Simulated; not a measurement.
Diatomic O2, multiplicity 3 (the spin of the measured ground state).

Constants: fifth-degree fit in 1/R to seven points, most abundant isotopes. In def2 and cc sets the state is the lowest found near the PBE0 minimum, followed along R.

Frozen-core correlation. CBS(a, b) extrapolates the correlation energy as X⁻³ and adds the Hartree–Fock energy of set b.

Codes used: the program with Gaussian orbitals.

Q: What bond length and harmonic frequency does SVWN5/def2-TZVPP give, and what D_e (from each atom's lowest state at the same level)?

A: r_e = 1.204 Å, ω_e = 1622 cm⁻¹, D_e = 7.59 eV.

Q: What bond length and harmonic frequency does CCSD(T)/def2-QZVPP give, and what D_e (from each atom's lowest state at the same level)?

A: r_e = 1.208 Å, ω_e = 1597 cm⁻¹, D_e = 5.08 eV.

Q: What bond length and harmonic frequency does CCSD(T)/CBS(aug-cc-pVTZ, aug-cc-pVQZ) give?

A: r_e = 1.206 Å, ω_e = 1603 cm⁻¹.

Measured for the ground state: r_e 1.2075 Å [Huber and Herzberg (1979), NIST Chemistry WebBook]. ω_e 1580.2 cm-1, ω_e x_e 11.951 cm-1, B_e 1.4456 cm-1, α_e 0.015931 cm-1 [Irikura, J. Phys. Chem. Ref. Data 36, 389 (2007)]. D_0 5.116 eV [from 0 K enthalpies of formation in NIST CCCBDB].
